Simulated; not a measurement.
# Mg²⁺ in [Ne]: an all-electron calculation

Aim: the levels, the sizes of the orbitals and the parts of the energy of the magnesium ion Mg2+.

Method: Dirac Kohn-Sham, LDA (Slater exchange, Perdew-Wang correlation), spin-unpolarised, spherical densities, finite nucleus. Code: a radial shooting solver on a logarithmic mesh, Libxc functionals.

**1. The atom as given**

```
element            : magnesium (Z = 12)
charge             : +2
electrons          : 10
configuration      : [Ne]
nuclear rms radius : 3.057 fm
```

Outer shells as boxes (Hund's rule):

Mg²⁺
```
[He] core
2s [↑↓]
2p [↑↓][↑↓][↑↓]
```

**2. The run**

Input:

```text
Z 12
configuration [Ne] 3s0 3p0 3d0
relativity Dirac
functional lda,pw
spin unpolarised
j_filling average
nucleus finite rms 3.057 fm
c 137.035999084
```

Q: Predict the outcome of this run.

As calculated:

| quantity | value |
| --- | --- |
| total energy | -198.60696 hartree |
| exchange-correlation share of it | 7.60 % |
| −T/E | 1.0004 |
| highest occupied level | 2p3/2, -66.736 eV |
| most extended occupied level | 2s1/2, <r> = 0.698 bohr |
| radius at density 0.001 e/bohr³ | 2.21 bohr |
| maxima of the radial density | 2 |
| ionisation energy, NIST | 80.144 (exp.) eV |

The radial density shows 2 maxima for 2 occupied principal shells. Minus the highest eigenvalue, 66.736 eV, is 83 % of the tabulated ionisation energy (80.144 eV); the potential of a semilocal functional falls off too fast, so its top eigenvalue is too shallow. 

**Sources of the measured values.**

NIST reports: ionisation energy of Mg²⁺ 80.1436 eV.

The run behind this needed 0.05 s of wall time on one thread (processor not recorded).
